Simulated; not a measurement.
With plane-wave PAW r²SCAN, PdS2 in the orthorhombic phase (Pbca; Pd on 4a, S on 8c) relaxes to a = 5.483 Å, b = 5.571 Å, c = 7.888 Å. Pd has 4 nearest neighbours from 2.33 Å (square planar). Its formation energy from the elements is -0.35 eV/atom, with no fitted shifts.

It is gapped at this level: 0.36 eV (indirect).

Measured, for comparison: gap (eV) 0.70 [indirect, bulk, cited; temperature not stated; as given in Two-dimensional noble-metal chalcogenides and phosphochalcogenides, Angew. Chem. Int. Ed. (2020), anie201914886, PMC7463173] against 0.36 (no spin–orbit coupling). The calculation is for a static lattice.

The workflow started from a Materials Project entry (that database holds measured and hypothetical structures alike); the Crystallography Open Database files this formula in space group No. 61, but the cells were not matched. Its standing as an ambient phase is unchecked. The cell was relaxed with r²SCAN under the symmetry of its start; its stability against distortions is not shown here. No spin polarisation was allowed. A crystal of weakly bound layers computed without a dispersion correction: the cell and the soft elastic constants depend strongly on that. The references are the lowest solids computed at this level, not always the standard phases. Scalar-relativistic: spin–orbit coupling is off unless named, which matters more the heavier the elements.

Potentials: the earlier of the program's two PAW sets. The files were generated under PBE; for other functionals the program regenerates the frozen cores, and for LDA and PBEsol the local potential too.
